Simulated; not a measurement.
# C₃H₆ClF: a spread of methods and bases, part 2 of 2

Gaussian basis; the settings change from run to run. Earlier steps stand in the parts before.

## Step 8: SPW92/def2-SVPD

This run has charge +1, multiplicity 2, atoms shaken by 0.08 Å, a grid of angular degree 11.

Input file in.yaml:

```yaml
crystal:
  periodic: [false, false, false]
  atoms:
    - {symbol: C, position_ang: [-1.211147, -0.114755, 0.374563]}
    - {symbol: C, position_ang: [-0.115723, 0.177743, -0.475043]}
    - {symbol: C, position_ang: [1.365202, -0.271951, 0.047662]}
    - {symbol: F, position_ang: [-0.188991, -0.284677, -1.825148]}
    - {symbol: Cl, position_ang: [0.054982, 1.933434, -0.683177]}
    - {symbol: H, position_ang: [-1.120503, 0.180924, 1.340424]}
    - {symbol: H, position_ang: [-1.211393, -1.258466, 0.494629]}
    - {symbol: H, position_ang: [-2.135257, 0.274634, -0.171137]}
    - {symbol: H, position_ang: [1.502962, 0.309197, 1.059077]}
    - {symbol: H, position_ang: [2.008238, 0.152801, -0.421627]}
    - {symbol: H, position_ang: [1.471899, -1.324733, 0.409511]}
basis:
  gaussian: {orbitals: def2-SVPD, final_grid: {core_spheres: 5, valence_spheres: 4, degree: 11}}
total_charge: 1
magnetization: {spin_polarized: true, initial_magnetization: 1}
hamiltonian: {xc: {name: SPW92}}
output: {forces: true}
```

Command:

```
$ dft run in.yaml --threads 4 --pin off --events-out ev --progress --plain --max-ram 10444MiB
```

Standard output (excerpt; [...] marks lines left out):

```text
Functional definition: SPW92
  name "SPW92"
  cite "Dirac, Proc. Camb. Phil. Soc. 26, 376 (1930) doi:10.1017/S0305004100016108"
  cite "Slater, Phys. Rev. 81, 385 (1951) doi:10.1103/PhysRev.81.385"
  cite "Perdew & Wang, Phys. Rev. B 45, 13244 (1992) doi:10.1103/PhysRevB.45.13244"
[...]
1352 factors; their error is unknown
[...]
mean field -18340.26073168 eV, -673.9921504139 hartree, gradient 1.3e-5 eV, S^2 0.750690; 8 other end points of the search recorded, 0 dependent functions left out
[...]
reference -18340.26077023 eV, -673.9921518306 hartree; 25, 24 occupied and 133, 134 virtual orbitals, 1352 factors
Total energy: -18340.26077023 eV, -673.9921518306 hartree
Atom 0 at    -1.211147    -0.114755     0.374563 Å, force    -2.597014    -3.422014    -2.908044 eV/Å
Atom 1 at    -0.115723     0.177743    -0.475043 Å, force     3.022658    -0.071659    -4.077407 eV/Å
Atom 2 at     1.365202    -0.271951     0.047662 Å, force    -8.428084    -3.143627     9.303691 eV/Å
Atom 3 at    -0.188991    -0.284677    -1.825148 Å, force    -0.220880     0.373070     2.738015 eV/Å
Atom 4 at     0.054982     1.933434    -0.683177 Å, force     0.321675     0.133019     0.218813 eV/Å
Atom 5 at    -1.120503     0.180924     1.340424 Å, force     0.246663     1.772266     3.755074 eV/Å
Atom 6 at    -1.211393    -1.258466     0.494629 Å, force    -0.294647     0.867812    -0.340163 eV/Å
Atom 7 at    -2.135257     0.274634    -0.171137 Å, force     0.468043    -0.488498     0.803254 eV/Å
Atom 8 at     1.502962     0.309197     1.059077 Å, force    -0.730594    -0.724410    -1.233246 eV/Å
Atom 9 at     2.008238     0.152801    -0.421627 Å, force     8.786728     4.838119    -7.278590 eV/Å
Atom 10 at     1.471899    -1.324733     0.409511 Å, force    -0.574547    -0.134079    -0.981395 eV/Å
Dipole moment:     0.038641    -0.116516     0.644299 e Å
```

Run time: 3.1 s. Hardware: 4 threads of Arm Neoverse V1, shared host; peak memory 0.29 GiB.

Largest force 12.941 eV/Å, ⟨S²⟩ 0.751.

## Step 9: B97/x2c-TZVPPall

Options: atoms shaken by 0.08 Å, a grid of angular degree 47, a point charge of -1.00 e beside it.

Input file in.yaml:

```yaml
crystal:
  periodic: [false, false, false]
  atoms:
    - {symbol: C, position_ang: [-1.293181, -0.208635, 0.408455]}
    - {symbol: C, position_ang: [-0.012468, 0.203432, -0.350986]}
    - {symbol: C, position_ang: [1.295000, -0.237911, 0.029173]}
    - {symbol: F, position_ang: [-0.119534, -0.208075, -1.790326]}
    - {symbol: Cl, position_ang: [-0.172924, 2.006723, -0.800867]}
    - {symbol: H, position_ang: [-1.269175, 0.316017, 1.380045]}
    - {symbol: H, position_ang: [-1.285913, -1.274510, 0.470327]}
    - {symbol: H, position_ang: [-2.105013, 0.109620, -0.140532]}
    - {symbol: H, position_ang: [1.307126, 0.216487, 1.030688]}
    - {symbol: H, position_ang: [2.203461, 0.205655, -0.528617]}
    - {symbol: H, position_ang: [1.139816, -1.271315, 0.166284]}
basis:
  gaussian: {orbitals: x2c-TZVPPall, final_grid: {core_spheres: 20, valence_spheres: 16, degree: 47}, point_charges: [{charge: -1.00, position_ang: [5.693, -0.395, -0.341]}]}
hamiltonian: {xc: {name: B97}}
output: {forces: true}
```

Launched as before.

Standard output (excerpt; [...] marks lines left out):

```text
Functional definition: B97
  name "B97"
  cite "Becke, J. Chem. Phys. 107, 8554 (1997) doi:10.1063/1.475007"
[...]
      + integral(e_c_pw_opposite_spin*poly(b97_u_opposite, cos0, cos1, cos2))
1347 factors; their error is unknown
[...]
mean field -18489.44973140 eV, -679.4747450297 hartree, gradient 7.8e-5 eV, S^2 0.000000; 0 other end points of the search recorded, 0 dependent functions left out
[...]
reference -18489.44975468 eV, -679.4747458853 hartree; 25, 25 occupied and 225, 225 virtual orbitals, 1347 factors
Total energy: -18489.44975468 eV, -679.4747458853 hartree
Relativity: scalar
Atom 0 at    -1.293181    -0.208635     0.408455 Å, force     2.960546     0.552052     0.632631 eV/Å
Atom 1 at    -0.012468     0.203432    -0.350986 Å, force    -2.276021     1.508942    -4.935572 eV/Å
Atom 2 at     1.295000    -0.237911     0.029173 Å, force     1.627188     2.589733     1.612185 eV/Å
Atom 3 at    -0.119534    -0.208075    -1.790326 Å, force    -0.622117    -0.960782     1.497031 eV/Å
Atom 4 at    -0.172924     2.006723    -0.800867 Å, force     0.265972     0.234444     1.206677 eV/Å
Atom 5 at    -1.269175     0.316017     1.380045 Å, force    -0.118671    -0.548031    -0.230096 eV/Å
Atom 6 at    -1.285913    -1.274510     0.470327 Å, force    -0.111118    -0.834403     0.472642 eV/Å
Atom 7 at    -2.105013     0.109620    -0.140532 Å, force    -1.820688     0.706570    -1.169339 eV/Å
Atom 8 at     1.307126     0.216487     1.030688 Å, force     0.879977    -0.383757     0.393873 eV/Å
Atom 9 at     2.203461     0.205655    -0.528617 Å, force    -1.567787    -1.307577     0.578456 eV/Å
Atom 10 at     1.139816    -1.271315     0.166284 Å, force     0.912577    -1.566056    -0.083930 eV/Å
Dipole moment:     0.297063    -0.373291     0.555807 e Å
```

Run time: 6.5 s. Hardware: 4 threads of Arm Neoverse V1, shared host; peak memory 0.74 GiB.

Largest force 5.641 eV/Å, dipole 3.52 D.

## Step 10: revPBE0/def2-TZVPP

Set apart from the defaults: finite nuclei, high accuracy.

Input file in.yaml:

```yaml
crystal:
  periodic: [false, false, false]
  atoms:
    - {symbol: C, position_ang: [-1.237215, -0.157855, 0.352891]}
    - {symbol: C, position_ang: [-0.035557, 0.237725, -0.463862]}
    - {symbol: C, position_ang: [1.289413, -0.184707, 0.113684]}
    - {symbol: F, position_ang: [-0.159760, -0.312755, -1.713984]}
    - {symbol: Cl, position_ang: [-0.037539, 2.025589, -0.685493]}
    - {symbol: H, position_ang: [-1.189263, 0.294436, 1.343061]}
    - {symbol: H, position_ang: [-1.254589, -1.245252, 0.456218]}
    - {symbol: H, position_ang: [-2.150177, 0.168501, -0.144008]}
    - {symbol: H, position_ang: [1.437630, 0.266480, 1.094379]}
    - {symbol: H, position_ang: [2.099592, 0.123371, -0.546328]}
    - {symbol: H, position_ang: [1.302966, -1.272437, 0.214043]}
basis:
  gaussian: {orbitals: def2-TZVPP, nuclear_model: gaussian}
hamiltonian: {xc: {name: revPBE0}}
accuracy: high
output: {forces: true}
```

Launched as before.

Standard output (excerpt; [...] marks lines left out):

```text
Functional definition: revPBE0
  name "revPBE0"
  cite "Zhang & Yang, Phys. Rev. Lett. 80, 890 (1998) doi:10.1103/PhysRevLett.80.890"
  cite "Adamo & Barone, J. Chem. Phys. 110, 6158 (1999) doi:10.1063/1.478522"
  cite "Perdew, Burke & Ernzerhof, Phys. Rev. Lett. 77, 3865 (1996) doi:10.1103/PhysRevLett.77.3865"
[...]
4406 factors; integrals over basis functions are off by at most 1.7e-8 eV
[...]
mean field -18447.02474162 eV, -677.9156554122 hartree, gradient 4.1e-8 eV, S^2 0.000000; 0 other end points of the search recorded, 0 dependent functions left out
[...]
reference -18447.02474487 eV, -677.9156555315 hartree; 25, 25 occupied and 225, 225 virtual orbitals, 4406 factors
Total energy: -18447.02474487 eV, -677.9156555315 hartree
Atom 0 at    -1.237215    -0.157855     0.352891 Å, force    -0.150831    -0.047386     0.102750 eV/Å
Atom 1 at    -0.035557     0.237725    -0.463862 Å, force     0.000563     0.031594     0.001899 eV/Å
Atom 2 at     1.289413    -0.184707     0.113684 Å, force     0.166361    -0.050806     0.072690 eV/Å
Atom 3 at    -0.159760    -0.312755    -1.713984 Å, force    -0.018388    -0.085697    -0.184515 eV/Å
Atom 4 at    -0.037539     2.025589    -0.685493 Å, force    -0.000365     0.184357    -0.024465 eV/Å
Atom 5 at    -1.189263     0.294436     1.343061 Å, force    -0.013518    -0.011255    -0.002893 eV/Å
Atom 6 at    -1.254589    -1.245252     0.456218 Å, force    -0.012716     0.005685     0.006982 eV/Å
Atom 7 at    -2.150177     0.168501    -0.144008 Å, force    -0.004258    -0.010142     0.014722 eV/Å
Atom 8 at     1.437630     0.266480     1.094379 Å, force     0.012513    -0.011499    -0.005324 eV/Å
Atom 9 at     2.099592     0.123371    -0.546328 Å, force     0.006700    -0.010275     0.013691 eV/Å
Atom 10 at     1.302966    -1.272437     0.214043 Å, force     0.013940     0.005424     0.004463 eV/Å
Dipole moment:     0.035176    -0.279163     0.402892 e Å
```

Wall time 21 s (4 threads of Arm Neoverse V1, shared host); peak memory 1.9 GiB.

Largest force 0.204 eV/Å, dipole 2.36 D.

## Step 11: All runs side by side

```
                level  charge  multiplicity               geometry  functions  energy (eV)   time
rPW86-PBE/aug-cc-pVDZ       0             3                 scaled        173   -18465.836  4.1 s
  r2SCAN0/aug-pcseg-2       0             1                relaxed        372   -18447.233   12 s
    PBEsol/def2-mTZVP       0             1                relaxed        116   -18398.349  1.2 s
    r2SCAN/def2-TZVPD       0             1                 shaken        251   -18442.283   21 s
    PBEsol/def2-TZVPP       0             1                relaxed        250   -18399.030  1.8 s
    BLYP/ANO-RCC-VTZP       0             1  relaxed, point charge        238   -18492.936    8 s
      SPW92/def2-SVPD       1             2                 shaken        158   -18340.261  3.1 s
     B97/x2c-TZVPPall       0             1   shaken, point charge        250   -18489.450  6.5 s
   revPBE0/def2-TZVPP       0             1                relaxed        250   -18447.025   21 s
```

## Step 12: Summary of results

What follows sums up all 2 parts.

| quantity | value |
| --- | --- |
| runs | 9 |
| quickest | PBEsol/def2-mTZVP, 1.2 s |
| slowest | revPBE0/def2-TZVPP, 21 s |
| spread of total energies, same state and geometry | 48.9 eV |
| dipole, same state and geometry | 2.36 to 2.42 D |

In words: revPBE0/def2-TZVPP took 18 times as long as PBEsol/def2-mTZVP. The jobs differ in tasks and options as well as level. Total energies at one charge and spin differ by 49 eV between levels, so only differences within one level mean anything. At the PBE0-D4/def2-TZVP geometry and in the same state, the sound runs without point charges leave forces up to 0.60 eV/Å (PBEsol/def2-mTZVP).
